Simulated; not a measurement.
We consider rock-salt LiI, described by revPBE (PAW).

Numerical settings: plane-wave cutoff 520 eV, 10×10×10 k mesh, Fermi–Dirac smearing 0.01 eV, scalar-relativistic PAW data made under PBE.

The direct gap at Γ against volume; x = 100 ln(V/28.769 Å³). One gap is withheld.

```csv
V (Å³/atom),x,gap (eV)
27.043,-6.19,?
27.618,-4.08,4.354
28.193,-2.02,4.279
28.769,0.00,4.209
29.344,1.98,4.142
29.919,3.92,4.080
30.495,5.83,4.020
```

### Question
Fit a straight line to the rows shown, give the volume deformation potential and predict the withheld gap.

### Answer
Means of the 6 rows: x̄ = 0.938, ȳ = 4.1807 eV. Σ(x − x̄)(y − ȳ) = -2.3137 and Σ(x − x̄)² = 68.720, so the slope is -0.0337 eV per unit of x, and dE_g/d ln V = -3.4 eV. At x = -6.19: 4.1807 + (-0.0337) × (-6.19 − (0.938)) = 4.421 eV. The run gives 4.434 eV, 0.013 eV above the line, as the curve bends the same way over all rows.

Measured, for comparison: band gap 6.4 eV (temperature not stated, not corrected to a static lattice, our sources range from 6.10 to 6.40; as tabulated in Aguado et al. (1998), arXiv:cond-mat/9809176).

Spin–orbit coupling is not included; with these elements it can move the gap by several tenths of an eV or more.

The program is a code for electronic structure.
